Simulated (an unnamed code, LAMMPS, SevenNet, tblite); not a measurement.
# Ladder of methods for the elastic constant C13 of wurtzite ZnS (high-temperature phase)

Reference value: 50.9 GPa (measured, temperature not stated, no zero-point or thermal correction; as tabulated in Grünwald et al. (2012), arXiv:1201.2992).

Task: What do ionic model hamad2002, GFN1-xTB, SevenNet-0, LDA, PBE, r²SCAN, HSE06 give, and how far is each from the reference?

Result: 
```json
[
 {"level (code)": "ionic model hamad2002 (shell model, LAMMPS)", "value (GPa)": "58.9", "cell (Å³/atom)": "19.83", "difference (%)": "+15.7"},
 {"level (code)": "GFN1-xTB (tblite)", "value (GPa)": "33.7", "cell (Å³/atom)": "22.48", "difference (%)": "-34"},
 {"level (code)": "SevenNet-0 (SevenNet)", "value (GPa)": "43.1", "cell (Å³/atom)": "20.26", "difference (%)": "-15.3"},
 {"level (code)": "LDA (unnamed code)", "value (GPa)": "51.1", "cell (Å³/atom)": "18.58", "difference (%)": "+0.4"},
 {"level (code)": "PBE (unnamed code)", "value (GPa)": "38.5", "cell (Å³/atom)": "20.18", "difference (%)": "-24"},
 {"level (code)": "r²SCAN (unnamed code)", "value (GPa)": "44.8", "cell (Å³/atom)": "19.59", "difference (%)": "-12.0"},
 {"level (code)": "HSE06 (unnamed code)", "value (GPa)": "43.1", "cell (Å³/atom)": "19.98", "difference (%)": "-15.3"}
]
```

Leaving aside ionic model hamad2002, which can be fitted to such values or carry a doubt: The reference's temperature isn't stated, so close values are not ranked against it. Off by more than 25 % (a bound picked here): GFN1-xTB (-34 %).

The reference has no zero-point or thermal correction, while the calculations are for a static lattice, so the differences are not the levels' errors alone.  GFN1-xTB: the method was fitted mainly to molecules. GFN1-xTB: the run uses a supercell at the zone centre in place of a k mesh. Each level is taken at its own relaxed cell. Cutoffs and k meshes differ between the levels. The unnamed code's density-functional and Hartree–Fock values are scalar-relativistic unless marked +SOC, with PAW data made under PBE.

Empirical potentials (ionic model hamad2002) are fitted to chosen data, which need not cover the solid at hand: agreement can be built in, and what lay outside the fit can be far off. Machine-learned potentials (SevenNet-0) are trained on DFT data, which may include these solids.

Differences are worked out from the printed values.

The unnamed code is a first-principles code.
